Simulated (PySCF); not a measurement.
CH₄, charge -1, doublet, at the geometry of the source list (a state made from the parent by changing its charge; the spin is typed, not shown lowest); PySCF with DF-PBE0/def2-TZVPD.

The PySCF input:
```python
from pyscf import gto, scf, dft
import numpy

mol = gto.Mole()
mol.atom = '''
    C    -0.000000   -0.000000    0.000000
    H    -0.706400   -0.282000   -0.768700
    H     0.115100    1.075200    0.007000
    H    -0.364700   -0.329700    0.963100
    H     0.956000   -0.463500   -0.201400
'''
mol.basis = 'def2-tzvpd'
mol.charge = -1
mol.spin = 1
mol.verbose = 4
mol.build()
print('smallest overlap eigenvalue', numpy.linalg.eigvalsh(mol.intor('int1e_ovlp'))[0])

mf = dft.UKS(mol)
mf.xc = 'pbe0'
mf = mf.density_fit(auxbasis='def2-universal-jkfit')
mf = scf.addons.remove_linear_dep_(mf, threshold=1e-4, lindep=1e-4)
mf.kernel()
mf.analyze()
```

Output, abridged:

```
PySCF version 2.14.0

[INPUT] verbose = 4
[INPUT] num. atoms = 5
[INPUT] num. electrons = 11
[INPUT] charge = -1
[INPUT] spin (= nelec alpha-beta = 2S) = 1
[INPUT] symmetry False subgroup None
[INPUT] Mole.unit = angstrom
[INPUT] Symbol           X                Y                Z      unit          X                Y                Z       unit  Magmom
[...]
nuclear repulsion = 13.5427098378268
number of shells = 33
number of NR pGTOs = 96
number of NR cGTOs = 73
basis = def2-tzvpd
ecp = {}
input.py:22: DeprecationWarning: remove_linear_dep_ is deprecated and will be removed in a future release. Linear dependency handling is now built into the SCF procedure by default. Linear dependency removal can be controlled using the following settings:
  pyscf.scf.hf.remove_overlap_zero_eigenvalue = True
  pyscf.scf.hf.overlap_zero_eigenvalue_threshold = 1e-6

  mf = scf.addons.remove_linear_dep_(mf, threshold=1e-4, lindep=1e-4)
smallest overlap eigenvalue 2.771388392599298e-05
Applying remove_linear_dep_ on SCF object.
Using canonical orthogonalization with threshold 0.0001

******** <class 'pyscf.df.df_jk.DFUKS'> ********
method = DFUKS
initial guess = minao
damping factor = 0
level_shift factor = 0
DIIS = <class 'pyscf.scf.diis.CDIIS'>
diis_start_cycle = 1
diis_space = 8
diis_damp = 0
SCF conv_tol = 1e-09
SCF conv_tol_grad = None
SCF max_cycles = 50
direct_scf = False
number electrons alpha = 6  beta = 5
XC library pyscf.dft.libxc version 7.1.2
    S. Lehtola, C. Steigemann, M. J. T. Oliveira, and M. A. L. Marques,  SoftwareX 7, 1–5 (2018)
XC functionals = pbe0
    C. Adamo and V. Barone,  J. Chem. Phys. 110, 6158 (1999)
    M. Ernzerhof and G. E. Scuseria,  J. Chem. Phys. 110, 5029 (1999)
radial grids:
    Treutler-Ahlrichs [JCP 102, 346 (1995); DOI:10.1063/1.469408] (M4) radial grids

becke partition: Becke, JCP 88, 2547 (1988); DOI:10.1063/1.454033
pruning grids: <function nwchem_prune>
grids dens level: 3
symmetrized grids: False
atomic radii adjust function: <function treutler_atomic_radii_adjust>
small_rho_cutoff = 0
Set gradient conv threshold to 3.16228e-05
tot grids = 53352
******** <class 'pyscf.df.df.DF'> ********
auxbasis = def2-universal-jkfit
init E= -40.2823562607771

cycle= 1 E= -40.3654690745801  delta_E= -0.0831  |g|= 0.258  |ddm|= 4.34
cycle= 2 E= -40.3606512183277  delta_E= 0.00482  |g|= 0.31  |ddm|= 5.33
cycle= 3 E= -40.4133238058906  delta_E= -0.0527  |g|= 0.0103  |ddm|= 0.486
[...]
SCF not converged.
Total Energy =                         -40.413537384328393
[...]
spin_pop of  0 C 5dz^2    -0.00000
spin_pop of  0 C 5dxz     -0.00000
spin_pop of  0 C 5dx2-y2   -0.00000
spin_pop of  0 C 4f-3      0.00138
spin_pop of  0 C 4f-2      0.00001
spin_pop of  0 C 4f-1      0.00062
spin_pop of  0 C 4f+0      0.00031
spin_pop of  0 C 4f+1      0.00128
spin_pop of  0 C 4f+2      0.00020
spin_pop of  0 C 4f+3      0.00001
spin_pop of  1 H 1s        0.03902
spin_pop of  1 H 2s        0.04928
spin_pop of  1 H 3s        0.00031
spin_pop of  1 H 2px       0.00030
spin_pop of  1 H 2py       0.00005
spin_pop of  1 H 2pz       0.00025
spin_pop of  1 H 3px       0.00190
spin_pop of  1 H 3py       0.00026
spin_pop of  1 H 3pz       0.00190
spin_pop of  2 H 1s        0.03790
spin_pop of  2 H 2s        0.04989
spin_pop of  2 H 3s        0.00030
spin_pop of  2 H 2px       0.00001
spin_pop of  2 H 2py       0.00078
spin_pop of  2 H 2pz       0.00001
spin_pop of  2 H 3px       0.00002
spin_pop of  2 H 3py       0.00479
spin_pop of  2 H 3pz      -0.00002
spin_pop of  3 H 1s        0.03678
spin_pop of  3 H 2s        0.05010
spin_pop of  3 H 3s        0.00032
spin_pop of  3 H 2px       0.00007
spin_pop of  3 H 2py       0.00005
spin_pop of  3 H 2pz       0.00046
spin_pop of  3 H 3px       0.00043
spin_pop of  3 H 3py       0.00030
spin_pop of  3 H 3pz       0.00320
spin_pop of  4 H 1s        0.03883
spin_pop of  4 H 2s        0.04903
spin_pop of  4 H 3s        0.00032
spin_pop of  4 H 2px       0.00035
spin_pop of  4 H 2py       0.00008
spin_pop of  4 H 2pz       0.00001
spin_pop of  4 H 3px       0.00280
spin_pop of  4 H 3py       0.00062
spin_pop of  4 H 3pz       0.00005
 ** Mulliken Spin Density (per atom)  **
spin density of  0 C =      0.62924
spin density of  1 H =      0.09327
spin density of  2 H =      0.09367
spin density of  3 H =      0.09173
spin density of  4 H =      0.09209
 ** Mulliken pop alpha/beta on meta-lowdin orthogonal AOs **
 ** Mulliken pop       alpha | beta **
In total             6.00000 | 5.00000
 ** Mulliken atomic charges   ( Nelec_alpha | Nelec_beta ) **
charge of  0C =     -1.12161  (     3.87543      3.24619 )
charge of  1H =      0.02944  (     0.53191      0.43864 )
charge of  2H =      0.03028  (     0.53170      0.43802 )
charge of  3H =      0.03102  (     0.53035      0.43863 )
charge of  4H =      0.03087  (     0.53061      0.43852 )

WARN: System has nonzero charge -1; the dipole moment is origin-dependent.
Location of origin: [0. 0. 0.]

Dipole moment(X, Y, Z, Debye):  0.05285, -0.06720, -0.04379
```

The run did not converge; its last values are not results.
